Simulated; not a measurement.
## Computed properties of Cu$_{3}$Au

Cu₃Au:
Space group Pm-3m (No. 221); a = b = c = 3.780 Å, α = β = γ = 90.00°

| atom | site | symmetry | x | y | z |
|---|---|---|---|---|---|
| Cu | 3c | 4/mm.m | 0.0000 | 0.5000 | 0.5000 |
| Au | 1a | m-3m | 0.0000 | 0.0000 | 0.0000 |

Space group Pm-3m (No. 221), Cu3Au type; conventional cell a = 3.7803 Å, b = 3.7803 Å, c = 3.7803 Å, α = 90.00°, β = 90.00°, γ = 90.00°.

Method: the unnamed program at the PBE level (PAW). The cell and atoms are relaxed at this level. Other levels are named where they apply.

**Cell and energy**

Volume per atom: 13.51 Å³
Density: 11.91 g/cm³
Formation energy from the elements (no fitted shifts): -0.044 eV/atom

**Electronic structure**

Electronic character: metallic (no gap)
Density of states at the Fermi level: 0.26 states/eV per atom (mean over ±0.08 eV)
Gap with spin–orbit coupling: none (metallic)

**Mechanics**

* **Bulk modulus (Birch–Murnaghan fit)**: 141 GPa
* **Pressure derivative B′**: 5.3

Measured values beside these (the calculation is for a static lattice, so differences also hold thermal and zero-point effects unless the basis says static lattice):

```tsv
quantity	measured	PBE	basis and source
a (Å)	3.750	3.780	temperature not stated; as given in Niraj K. Nepal, Santosh Adhikari, Jefferson E. Bates et al., Physical review. B. (2019), arXiv:1905.09348
ΔH_f (eV/atom)	-0.07	-0.04	room temperature; 320 K; as given in Niraj K. Nepal, Santosh Adhikari, Jefferson E. Bates et al., Physical review. B. (2019), arXiv:1905.09348
```

Symmetry was held in the PBE relaxation. The run is not spin-polarised. The references are the lowest solids computed at this level, not always the standard phases. Scalar-relativistic: spin–orbit coupling is off unless named, which matters more the heavier the elements.

Potentials: the earlier of the program's two PAW sets.
